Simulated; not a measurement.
System: 1T (CdI2-type) HfS2. Method: PBE0 form with 20 % exact exchange (PAW).

Settings: plane-wave cutoff 460 eV, 9×9×4 k mesh (along the axes of the cell as run), Fermi–Dirac smearing 0.01 eV, scalar-relativistic PAW data made under PBE.

Cell (relaxed with PBE-D3(BJ)):

```cif
data_HfS2
_chemical_formula_sum 'Hf1 S2'
_space_group_name_H-M_alt 'P-3m1'
_space_group_IT_number 164
_space_group_name_Hall '-P 3 2"'
_cell_length_a 3.60581
_cell_length_b 3.60581
_cell_length_c 5.76990
_cell_angle_alpha 90.000
_cell_angle_beta 90.000
_cell_angle_gamma 120.000
loop_
_atom_site_label
_atom_site_type_symbol
_atom_site_symmetry_multiplicity
_atom_site_Wyckoff_symbol
_atom_site_fract_x
_atom_site_fract_y
_atom_site_fract_z
_atom_site_occupancy
Hf1 Hf 1 a 0.00000 0.00000 0.00000 1
S1 S 2 d 0.33333 0.66667 0.25241 1
```

Task: Give the computed band gap, smallest direct gap on the k points sampled and direct gap at Γ.

Result: 
band gap: 2.03 eV
smallest direct gap on the k points sampled: 3.09 eV
direct gap at Γ: 3.14 eV

Measured, for comparison: band gap 1.8 eV (temperature not stated, not corrected to a static lattice, fundamental, indirect, our sources range from 1.80 to 1.96; as tabulated in Rybak et al. (2022), arXiv:2210.12074).

Note: cell and atoms aren't relaxed at this level (pressure 2.0 GPa); the layer spacing is held at its PBE-D3(BJ) value.

Spin–orbit coupling is not included.

Static lattice: no zero-point or thermal effects.
